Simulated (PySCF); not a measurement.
# CCl2: electronic structure in real space, part 2 of 4

Aim: take CCl2 and localise its valence orbitals, analyse its density (charges, bond critical points, surface potential), see where an electron leaves and enters, compute its lowest excited states and pull one bond apart with RHF, UHF and CASSCF.

PySCF 2.14.0; Gaussian basis, gas phase.

## Step 6: Removing and adding an electron (PBE/6-31+g*)

input.py reads:

```python
import numpy as np
from pyscf import gto, scf, dft
from pyscf.scf import atom_ks, atom_hf
from scipy.linalg import block_diag

def solve(mol, dm0=None, hcore=None):
    mf = (dft.UKS if mol.spin else dft.RKS)(mol, xc='pbe')
    mf.grids.level = 3
    mf = mf.density_fit(auxbasis='def2-universal-jkfit')
    mf.conv_tol, mf.max_cycle = 1e-8, 80
    if hcore is not None:
        mf.get_hcore = lambda *args: hcore
    mf.kernel(dm0)
    if not mf.converged:
        mf = mf.newton().run(mf.mo_coeff, mf.mo_occ, max_cycle=30)
    assert mf.converged, 'SCF not converged'
    return mf

mol = gto.M(atom='''
Cl     1.39378     0.13861     0.00000
C     -0.00010    -0.78551     0.00000
Cl    -1.39375     0.13863     0.00000
''', basis='6-31+g*', charge=0, spin=0, verbose=4)
mf = solve(mol)
out = dict(e0=mf.e_tot, dm0=mf.make_rdm1(), c=mf.mo_coeff, occ=mf.mo_occ, eps=mf.mo_energy)
for name, dq, spin in [('cation', 1, 1), ('anion', -1, 1)]:
    ion = mol.copy().set(charge=mol.charge + dq, spin=spin).build()
    mi = solve(ion)
    if spin and dq > 0 and mol.nao < 130:
        c, _, stable, _ = mi.stability(return_status=True)
        if not stable:
            mi = solve(ion, mi.make_rdm1(c, mi.mo_occ))
    print(name, 'vertical energy change / eV', (mi.e_tot - mf.e_tot) * 27.211386)
    out.update({'e_' + name: mi.e_tot, 'dm_' + name: mi.make_rdm1(), 's2_' + name: mi.spin_square()[0], 'eps_' + name: mi.mo_energy, 'occ_' + name: mi.mo_occ})
# spherically averaged free atoms, for the promolecule
atm = atom_ks.get_atm_nrks(mol, xc='pbe')
pro = block_diag(*[(atm[a[0]][2] * atm[a[0]][3]) @ atm[a[0]][2].T for a in mol._atom])
np.savez('result.npz', pro=pro, **out)
```

Command:

```console
$ OMP_NUM_THREADS=1 python input.py
```

What it wrote:

```text
[ENV] PYSCF_TMPDIR <dir>
[ENV] PYSCF_MAX_MEMORY 1650
[INPUT] verbose = 4
[INPUT] num. atoms = 3
[INPUT] num. electrons = 40
[INPUT] charge = 0
[INPUT] spin (= nelec alpha-beta = 2S) = 0
[INPUT] symmetry False subgroup None
[INPUT] Mole.unit = angstrom
[INPUT] Symbol           X                Y                Z      unit          X                Y                Z       unit  Magmom
[INPUT]  1 Cl     1.393780000000   0.138610000000   0.000000000000 AA    2.633862477896   0.261934938126   0.000000000000 Bohr   0.0
[INPUT]  2 C     -0.000100000000  -0.785510000000   0.000000000000 AA   -0.000188972612  -1.484398768107   0.000000000000 Bohr   0.0
[INPUT]  3 Cl    -1.393750000000   0.138630000000   0.000000000000 AA   -2.633805786113   0.261972732648   0.000000000000 Bohr   0.0

nuclear repulsion = 119.415971730037
number of shells = 28
number of NR pGTOs = 141
number of NR cGTOs = 62
basis = 6-31+g*
ecp = {}

******** <class 'pyscf.df.df_jk.DFRKS'> ********
method = DFRKS
initial guess = minao
damping factor = 0
level_shift factor = 0
DIIS = <class 'pyscf.scf.diis.CDIIS'>
diis_start_cycle = 1
diis_space = 8
diis_damp = 0
SCF conv_tol = 1e-08
SCF conv_tol_grad = None
SCF max_cycles = 80
direct_scf = False
XC library pyscf.dft.libxc version 7.0.0
    S. Lehtola, C. Steigemann, M. J.T. Oliveira, and M. A.L. Marques.,  SoftwareX 7, 1–5 (2018)
XC functionals = pbe
    J. P. Perdew, K. Burke, and M. Ernzerhof.,  Phys. Rev. Lett. 77, 3865 (1996)
    J. P. Perdew, K. Burke, and M. Ernzerhof.,  Phys. Rev. Lett. 78, 1396 (1997)
    J. P. Perdew, K. Burke, and M. Ernzerhof.,  Phys. Rev. Lett. 77, 3865 (1996)
    J. P. Perdew, K. Burke, and M. Ernzerhof.,  Phys. Rev. Lett. 78, 1396 (1997)
radial grids:
    Treutler-Ahlrichs [JCP 102, 346 (1995); DOI:10.1063/1.469408] (M4) radial grids

becke partition: Becke, JCP 88, 2547 (1988); DOI:10.1063/1.454033
pruning grids: <function nwchem_prune at 0x7623fd993740>
grids dens level: 3
symmetrized grids: False
atomic radii adjust function: <function treutler_atomic_radii_adjust at 0x7623fd993ce0>
small_rho_cutoff = 0
Set gradient conv threshold to 0.0001
Initial guess from minao.
tot grids = 51880
init E= -958.289952427472
[... the frontier-level lines of each cycle are left out ...]
cycle= 1 E= -957.918644475705  delta_E= 0.371  |g|= 0.214  |ddm|= 2.27
cycle= 2 E= -957.887124736059  delta_E= 0.0315  |g|= 0.406  |ddm|= 0.63
cycle= 3 E= -957.928176758919  delta_E= -0.0411  |g|= 0.0987  |ddm|= 0.785
cycle= 4 E= -957.93118024083  delta_E= -0.003  |g|= 0.0101  |ddm|= 0.314
cycle= 5 E= -957.931207618539  delta_E= -2.74e-05  |g|= 0.0022  |ddm|= 0.0286
cycle= 6 E= -957.931209040085  delta_E= -1.42e-06  |g|= 0.000255  |ddm|= 0.00804
cycle= 7 E= -957.931209059419  delta_E= -1.93e-08  |g|= 4.89e-05  |ddm|= 0.000533
cycle= 8 E= -957.931209060051  delta_E= -6.32e-10  |g|= 1.61e-05  |ddm|= 9.63e-05
Extra cycle  E= -957.931209059768  delta_E= 2.83e-10  |g|= 3.18e-05  |ddm|= 7.91e-05
converged SCF energy = -957.931209059768

******** <class 'pyscf.df.df_jk.DFUKS'> ********
method = DFUKS
initial guess = minao
damping factor = 0
level_shift factor = 0
DIIS = <class 'pyscf.scf.diis.CDIIS'>
diis_start_cycle = 1
diis_space = 8
diis_damp = 0
SCF conv_tol = 1e-08
SCF conv_tol_grad = None
SCF max_cycles = 80
direct_scf = False
number electrons alpha = 20  beta = 19
XC library pyscf.dft.libxc version 7.0.0
    S. Lehtola, C. Steigemann, M. J.T. Oliveira, and M. A.L. Marques.,  SoftwareX 7, 1–5 (2018)
XC functionals = pbe
    J. P. Perdew, K. Burke, and M. Ernzerhof.,  Phys. Rev. Lett. 77, 3865 (1996)
    J. P. Perdew, K. Burke, and M. Ernzerhof.,  Phys. Rev. Lett. 78, 1396 (1997)
    J. P. Perdew, K. Burke, and M. Ernzerhof.,  Phys. Rev. Lett. 77, 3865 (1996)
    J. P. Perdew, K. Burke, and M. Ernzerhof.,  Phys. Rev. Lett. 78, 1396 (1997)
radial grids:
    Treutler-Ahlrichs [JCP 102, 346 (1995); DOI:10.1063/1.469408] (M4) radial grids

becke partition: Becke, JCP 88, 2547 (1988); DOI:10.1063/1.454033
pruning grids: <function nwchem_prune at 0x7623fd993740>
grids dens level: 3
symmetrized grids: False
atomic radii adjust function: <function treutler_atomic_radii_adjust at 0x7623fd993ce0>
small_rho_cutoff = 0
Set gradient conv threshold to 0.0001
tot grids = 51880
init E= -958.289952427472


cycle= 1 E= -957.513162010901  delta_E= 0.777  |g|= 0.333  |ddm|= 1.57
cycle= 2 E= -956.903999571889  delta_E= 0.609  |g|= 1.14  |ddm|= 1.31
cycle= 3 E= -957.58180309722  delta_E= -0.678  |g|= 0.0862  |ddm|= 0.928
cycle= 4 E= -957.585694491344  delta_E= -0.00389  |g|= 0.0271  |ddm|= 0.156
cycle= 5 E= -957.586128815613  delta_E= -0.000434  |g|= 0.00491  |ddm|= 0.0356
cycle= 6 E= -957.586118465652  delta_E= 1.03e-05  |g|= 0.00615  |ddm|= 0.0164
cycle= 7 E= -957.586146335197  delta_E= -2.79e-05  |g|= 0.00172  |ddm|= 0.0112
cycle= 8 E= -957.586148703429  delta_E= -2.37e-06  |g|= 0.000222  |ddm|= 0.00307
cycle= 9 E= -957.586148772413  delta_E= -6.9e-08  |g|= 9.86e-05  |ddm|= 0.000678
cycle= 10 E= -957.586148781032  delta_E= -8.62e-09  |g|= 2.28e-05  |ddm|= 0.000202
Extra cycle  E= -957.586148781566  delta_E= -5.34e-10  |g|= 2.26e-05  |ddm|= 6.75e-05
converged SCF energy = -957.586148781566  <S^2> = 0.75487209  2S+1 = 2.0048662
uhf_internal: lowest eigs of H = [0.17178077 0.1773158  0.20452813]
<class 'pyscf.df.df_jk.DFUKS'> wavefunction is stable in the internal stability analysis
cation vertical energy change / eV 9.389568423428928

******** <class 'pyscf.df.df_jk.DFUKS'> ********
method = DFUKS
initial guess = minao
damping factor = 0
level_shift factor = 0
DIIS = <class 'pyscf.scf.diis.CDIIS'>
diis_start_cycle = 1
diis_space = 8
diis_damp = 0
SCF conv_tol = 1e-08
SCF conv_tol_grad = None
SCF max_cycles = 80
direct_scf = False
number electrons alpha = 21  beta = 20
XC library pyscf.dft.libxc version 7.0.0
    S. Lehtola, C. Steigemann, M. J.T. Oliveira, and M. A.L. Marques.,  SoftwareX 7, 1–5 (2018)
XC functionals = pbe
    J. P. Perdew, K. Burke, and M. Ernzerhof.,  Phys. Rev. Lett. 77, 3865 (1996)
    J. P. Perdew, K. Burke, and M. Ernzerhof.,  Phys. Rev. Lett. 78, 1396 (1997)
    J. P. Perdew, K. Burke, and M. Ernzerhof.,  Phys. Rev. Lett. 77, 3865 (1996)
    J. P. Perdew, K. Burke, and M. Ernzerhof.,  Phys. Rev. Lett. 78, 1396 (1997)
radial grids:
    Treutler-Ahlrichs [JCP 102, 346 (1995); DOI:10.1063/1.469408] (M4) radial grids

becke partition: Becke, JCP 88, 2547 (1988); DOI:10.1063/1.454033
pruning grids: <function nwchem_prune at 0x7623fd993740>
grids dens level: 3
symmetrized grids: False
atomic radii adjust function: <function treutler_atomic_radii_adjust at 0x7623fd993ce0>
small_rho_cutoff = 0
Set gradient conv threshold to 0.0001
tot grids = 51880
init E= -958.289952427472


cycle= 1 E= -957.91098090975  delta_E= 0.379  |g|= 0.251  |ddm|= 1.71
cycle= 2 E= -957.141055805887  delta_E= 0.77  |g|= 0.933  |ddm|= 55.1
cycle= 3 E= -957.959755232442  delta_E= -0.819  |g|= 0.109  |ddm|=   54
cycle= 4 E= -957.965185634597  delta_E= -0.00543  |g|= 0.0504  |ddm|= 0.388
cycle= 5 E= -957.966799925614  delta_E= -0.00161  |g|= 0.00849  |ddm|= 0.247
cycle= 6 E= -957.966842149493  delta_E= -4.22e-05  |g|= 0.00233  |ddm|= 0.0834
cycle= 7 E= -957.966845405268  delta_E= -3.26e-06  |g|= 0.000581  |ddm|= 0.0113
cycle= 8 E= -957.966845625578  delta_E= -2.2e-07  |g|= 0.000239  |ddm|= 0.00404
cycle= 9 E= -957.966845667443  delta_E= -4.19e-08  |g|= 4.54e-05  |ddm|= 0.00274
cycle= 10 E= -957.966845668875  delta_E= -1.43e-09  |g|= 1.85e-05  |ddm|= 0.000557
Extra cycle  E= -957.966845668543  delta_E= 3.32e-10  |g|= 2.89e-05  |ddm|= 0.000218
converged SCF energy = -957.966845668543  <S^2> = 0.75413761  2S+1 = 2.0041333
anion vertical energy change / eV -0.969721517098436
Spherically averaged atomic KS for {'Cl', 'C'}

******** <class 'pyscf.scf.atom_ks.AtomSphAverageRKS'> ********
method = AtomSphAverageRKS
initial guess = vsap
damping factor = 0
level_shift factor = 0
diis_start_cycle = 1
diis_space = 12
SCF conv_tol = 1e-09
SCF conv_tol_grad = None
SCF max_cycles = 50
direct_scf = True
direct_scf_tol = 1e-13
XC library pyscf.dft.libxc version 7.0.0
    S. Lehtola, C. Steigemann, M. J.T. Oliveira, and M. A.L. Marques.,  SoftwareX 7, 1–5 (2018)
XC functionals = pbe
    J. P. Perdew, K. Burke, and M. Ernzerhof.,  Phys. Rev. Lett. 77, 3865 (1996)
    J. P. Perdew, K. Burke, and M. Ernzerhof.,  Phys. Rev. Lett. 78, 1396 (1997)
    J. P. Perdew, K. Burke, and M. Ernzerhof.,  Phys. Rev. Lett. 77, 3865 (1996)
    J. P. Perdew, K. Burke, and M. Ernzerhof.,  Phys. Rev. Lett. 78, 1396 (1997)
radial grids:
    Treutler-Ahlrichs [JCP 102, 346 (1995); DOI:10.1063/1.469408] (M4) radial grids

becke partition: Becke, JCP 88, 2547 (1988); DOI:10.1063/1.454033
pruning grids: <function nwchem_prune at 0x7623fd993740>
grids dens level: 3
symmetrized grids: False
atomic radii adjust function: <function treutler_atomic_radii_adjust at 0x7623fd993ce0>
User specified grid scheme (100, 434)
small_rho_cutoff = 0
Set gradient conv threshold to 3.16228e-05
tot grids = 23744
init E= -340.498181610187
cycle= 1 E= -340.498917872739  delta_E= -0.000736  |g|=    0  |ddm|= 0.157
cycle= 2 E= -340.499128960101  delta_E= -0.000211  |g|=    0  |ddm|= 0.14
cycle= 3 E= -340.499763426581  delta_E= -0.000634  |g|=    0  |ddm|= 0.0691
cycle= 4 E= -340.499764483774  delta_E= -1.06e-06  |g|=    0  |ddm|= 0.00952
cycle= 5 E= -340.499767465859  delta_E= -2.98e-06  |g|=    0  |ddm|= 0.00478
cycle= 6 E= -340.49976747109  delta_E= -5.23e-09  |g|=    0  |ddm|= 0.000673
cycle= 7 E= -340.499767485841  delta_E= -1.48e-08  |g|=    0  |ddm|= 0.000291
cycle= 8 E= -340.499767485893  delta_E= -5.14e-11  |g|=    0  |ddm|= 1.23e-05
Extra cycle  E= -340.499767485895  delta_E= -1.99e-12  |g|=    0  |ddm|= 1.37e-05
Atomic HF for atom  Cl  converged. SCF energy = -340.499767485895

******** <class 'pyscf.scf.atom_ks.AtomSphAverageRKS'> ********
method = AtomSphAverageRKS
initial guess = vsap
damping factor = 0
level_shift factor = 0
diis_start_cycle = 1
diis_space = 12
SCF conv_tol = 1e-09
SCF conv_tol_grad = None
SCF max_cycles = 50
direct_scf = True
direct_scf_tol = 1e-13
XC library pyscf.dft.libxc version 7.0.0
    S. Lehtola, C. Steigemann, M. J.T. Oliveira, and M. A.L. Marques.,  SoftwareX 7, 1–5 (2018)
XC functionals = pbe
    J. P. Perdew, K. Burke, and M. Ernzerhof.,  Phys. Rev. Lett. 77, 3865 (1996)
    J. P. Perdew, K. Burke, and M. Ernzerhof.,  Phys. Rev. Lett. 78, 1396 (1997)
    J. P. Perdew, K. Burke, and M. Ernzerhof.,  Phys. Rev. Lett. 77, 3865 (1996)
    J. P. Perdew, K. Burke, and M. Ernzerhof.,  Phys. Rev. Lett. 78, 1396 (1997)
radial grids:
    Treutler-Ahlrichs [JCP 102, 346 (1995); DOI:10.1063/1.469408] (M4) radial grids

becke partition: Becke, JCP 88, 2547 (1988); DOI:10.1063/1.454033
pruning grids: <function nwchem_prune at 0x7623fd993740>
grids dens level: 3
symmetrized grids: False
atomic radii adjust function: <function treutler_atomic_radii_adjust at 0x7623fd993ce0>
User specified grid scheme (100, 434)
small_rho_cutoff = 0
Set gradient conv threshold to 3.16228e-05
tot grids = 24752
init E= 81.7741609258757
cycle= 1 E= 81.7254684714728  delta_E= -0.0487  |g|=    0  |ddm|= 0.739
cycle= 2 E= 81.7153217349073  delta_E= -0.0101  |g|=    0  |ddm|= 0.613
cycle= 3 E= 81.6793667570928  delta_E= -0.036  |g|=    0  |ddm|=  0.3
cycle= 4 E= 81.679252701216  delta_E= -0.000114  |g|=    0  |ddm|= 0.0492
cycle= 5 E= 81.6790406452198  delta_E= -0.000212  |g|=    0  |ddm|= 0.0248
cycle= 6 E= 81.6790394785914  delta_E= -1.17e-06  |g|=    0  |ddm|= 0.005
cycle= 7 E= 81.6790373001538  delta_E= -2.18e-06  |g|=    0  |ddm|= 0.00251
cycle= 8 E= 81.6790372894269  delta_E= -1.07e-08  |g|=    0  |ddm|= 0.00048
cycle= 9 E= 81.6790372694689  delta_E= -2e-08  |g|=    0  |ddm|= 0.00024
cycle= 10 E= 81.6790372693705  delta_E= -9.84e-11  |g|=    0  |ddm|= 4.6e-05
Extra cycle  E= 81.6790372693062  delta_E= -6.43e-11  |g|=    0  |ddm|= 3.72e-05
Atomic HF for atom  C  converged. SCF energy = 81.6790372693062
```

It took 61 s on 1 thread of Intel Xeon Platinum 8488C (Sapphire Rapids), shared host; peak memory 0.3 GiB.

## Step 7: What the saved matrices give

```json
{"atom": "Cl1", "f⁻": "+0.33", "f⁺": "+0.31", "charge": "+0.05"}
{"atom": "C2", "f⁻": "+0.34", "f⁺": "+0.38", "charge": "−0.09"}
{"atom": "Cl3", "f⁻": "+0.33", "f⁺": "+0.31", "charge": "+0.05"}
```

(Part 2 of 4 ends here.)
